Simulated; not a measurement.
**Computed properties of YN**

YN:
```yaml
crystal:
  lattice:
    - [0.00000, 2.40998, 2.40998]
    - [2.40998, 0.00000, 2.40998]
    - [2.40998, 2.40998, 0.00000]
  atoms:
    - { symbol: Y, position: [0.00000, 0.00000, 0.00000] }
    - { symbol: N, position: [0.50000, 0.50000, 0.50000] }
```

Space group Fm-3m (No. 225), rock salt; conventional cell a = b = c = 4.820 Å, α = β = γ = 90.00°.

Method: LDA in a plane-wave PAW code. Geometry: relaxed at this level of theory. Other levels are named where they apply.

### Cell and energy

| Quantity | Value |
|---|---|
| Volume per atom | 14.00 Å³ |
| Density | 6.10 g/cm³ |
| Formation energy from the elements (no fitted shifts) | -195 kJ/mol of atoms |

### Electronic structure

| Quantity | Result |
|---|---|
| Electronic character | no gap, with almost no states at the Fermi level (zero-gap or semimetallic) |
| Density of states at the Fermi level | 0.00 states/eV per atom (mean over ±0.08 eV) |

### Mechanics

| Quantity | Result |
|---|---|
| Bulk modulus (Birch–Murnaghan fit) | 182 GPa |
| Pressure derivative B′ | 4.2 |
| Elastic constants (relaxed ions, GPa) | C11 = 375, C12 = 86.1, C44 = 128 |
| Mechanical stability | stable (all eigenvalues of C positive) |
| Hill bulk and shear moduli | 182 and 135 GPa |
| Young's modulus | 324 GPa |
| Poisson's ratio | 0.20 |
| Debye temperature from the elastic constants | 641 K |

### Phonons

| Quantity | Result |
|---|---|
| Highest zone-centre frequency | 197 cm⁻¹ |
| Zone-centre stability | no imaginary mode at Γ |

Measured values beside these (the calculation is for a static lattice, so differences also hold thermal and zero-point effects unless the basis says static lattice):

| quantity | measured | LDA | basis and source |
|---|---|---|---|
| a (Å) | 4.877 | 4.820 | temperature not stated; as given in G. Soto, M.G. Moreno-Armenta, A. Reyes-Serrato, Computational Materials Science (2007), arXiv:cond-mat/0703568 |
| ΔH_f (eV/atom) | -1.55 | -2.02 | room temperature; 298 K; as given in Rico Friedrich, Stefano Curtarolo, The Journal of Chemical Physics (2024), arXiv:2310.18187 |

The cell was relaxed with LDA under the symmetry of its start. The run is not spin-polarised. As this level gives no gap, shear constants depend on the k-mesh and smearing (Fermi–Dirac, 0.1 eV here). As this level gives no gap, phonon frequencies hold no LO–TO term and depend on the k-mesh and smearing (Fermi–Dirac, 0.1 eV here). The references are the lowest solids computed at this level, not always the standard phases (solids in place of the gases). Spin–orbit coupling is left out wherever it is not named.

Potentials: the earlier of the program's two PAW sets. The files were generated under PBE; for other functionals the program regenerates the frozen cores, and for LDA and PBEsol the local potential too.
